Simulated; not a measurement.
# Data sheet: GePt (DFT)

GePt:
```
CELL_PARAMETERS angstrom
      5.77469     0.00000     0.00000
      0.00000     3.72010     0.00000
      0.00000     0.00000     6.11012
ATOMIC_POSITIONS crystal
  Pt 0.49725 0.25000 0.69324
  Pt 0.99725 0.25000 0.80676
  Pt 0.50275 0.75000 0.30676
  Pt 0.00275 0.75000 0.19324
  Ge 0.68657 0.25000 0.08754
  Ge 0.18657 0.25000 0.41246
  Ge 0.31343 0.75000 0.91246
  Ge 0.81343 0.75000 0.58754
```

Space group Pnma (No. 62); conventional cell a = 5.775 Å, b = 3.720 Å, c = 6.110 Å, α = 90.00°, β = 90.00°, γ = 90.00°.

Method: the unnamed program at the r²SCAN level (PAW). Geometry: relaxed at this level of theory. Other levels are named where they apply.

**Cell and energy**

- Volume per atom = 16.41 Å³
- Density = 13.55 g/cm³
- Formation energy from the elements (no fitted shifts) = -0.47 eV/atom

**Electronic structure**

Electronic character: metallic (no gap)
Density of states at the Fermi level: 0.23 states/eV per atom (mean over ±0.08 eV)
Gap with spin–orbit coupling: none (metallic)

**Mechanics**

* **Bulk modulus (Birch–Murnaghan fit)**: 158 GPa
* **Pressure derivative B′**: 5.8

**Charges**

- Bader charges = Pt -0.63, Ge +0.63 e

Measured values beside these (the calculation is for a static lattice, so differences also hold thermal and zero-point effects unless the basis says static lattice):

```tsv
quantity	measured	r²SCAN	basis and source
ΔH_f (eV/atom)	-0.47	-0.47	room temperature; 298 K; as given in Amanda Wang, Ryan Kingsbury, Matthew McDermott et al., Scientific Reports (2021), doi:10.1038/s41598-021-94550-5
```

The r²SCAN relaxation kept the symmetry of its start. No spin polarisation was allowed. The references are the lowest solids computed at this level, not always the standard phases. Scalar-relativistic: spin–orbit coupling is off unless named, which matters more the heavier the elements.

Potentials: the later of the program's two PAW sets.
